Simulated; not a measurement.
Chalcopyrite AgGaS2, treated with rVV10 (plane waves, PAW).

Run with plane-wave cutoff 520 eV, 8×8×8 k mesh, Fermi–Dirac smearing 0.01 eV, no spin polarisation, scalar-relativistic PAW data made under PBE.

Shape and atoms are relaxed at each volume.

The direct gap at Γ against volume; x = 100 ln(V/22.313 Å³). One gap is withheld.

| V (Å³/atom) | x | gap (eV) |
|---|---|---|
| 21.421 | -4.08 | ? |
| 21.867 | -2.02 | 0.803 |
| 22.313 | 0.00 | 0.738 |
| 22.760 | 1.98 | 0.677 |
| 23.206 | 3.92 | 0.620 |

Problem. Fit a straight line to the rows shown, give the volume deformation potential and predict the withheld gap.

Solution. Means of the 4 rows: x̄ = 0.970, ȳ = 0.7095 eV. Σ(x − x̄)(y − ȳ) = -0.6041 and Σ(x − x̄)² = 19.604, so the slope is -0.0308 eV per unit of x, and dE_g/d ln V = -3.1 eV. At x = -4.08: 0.7095 + (-0.0308) × (-4.08 − (0.970)) = 0.865 eV. The run gives 0.872 eV, 0.007 eV above the line, as the curve bends the same way over all rows.

Measured, for comparison: band gap 2.73 eV (temperature not stated, no zero-point or thermal correction, direct or pseudo-direct at Γ; as tabulated in Ghosh et al. (2024), arXiv:2401.16805).

Spin–orbit coupling is not included.

Note: the bulk modulus comes from volumes at which shape and atoms were relaxed.
